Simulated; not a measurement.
We consider GeS (Pnma, No. 62), described by r²SCAN (PAW).

Run with plane-wave cutoff 560 eV, 4×10×8 k mesh (along the axes of the cell as run), Fermi–Dirac smearing 0.01 eV, scalar-relativistic PAW data made under PBE.

Cell (relaxed at this level):

```yaml
crystal:
  lattice:
    - [10.83047, 0.00000, 0.00000]
    - [0.00000, 3.58838, 0.00000]
    - [0.00000, 0.00000, 4.55068]
  atoms:
    - { symbol: Ge, position: [0.62826, 0.25000, 0.36399] }
    - { symbol: Ge, position: [0.87174, 0.75000, 0.86399] }
    - { symbol: Ge, position: [0.12826, 0.25000, 0.13601] }
    - { symbol: Ge, position: [0.37174, 0.75000, 0.63601] }
    - { symbol: S, position: [0.84462, 0.25000, 0.51311] }
    - { symbol: S, position: [0.65538, 0.75000, 0.01311] }
    - { symbol: S, position: [0.34462, 0.25000, 0.98689] }
    - { symbol: S, position: [0.15538, 0.75000, 0.48689] }
```

Question: Predict the band gap.

Answer: 
* **band gap**: 1.36 eV (on the SCF k mesh)

Measured, for comparison: band gap 1.65 eV (room temperature, no zero-point or thermal correction, our sources range from 1.58 to 1.65; as tabulated in Setten et al. (2017), arXiv:1709.07349).

Note: for a layered or molecular solid the relaxed cell lies over 5 % above the published volume, where the minimum can be shallow; the cell comes from a level without a dispersion term, which matters for the spacing of layers, chains or molecules; the volume lies 8 % above that of the published cell.

Spin–orbit coupling is not included.

The computed numbers hold no vibrational or temperature effects.
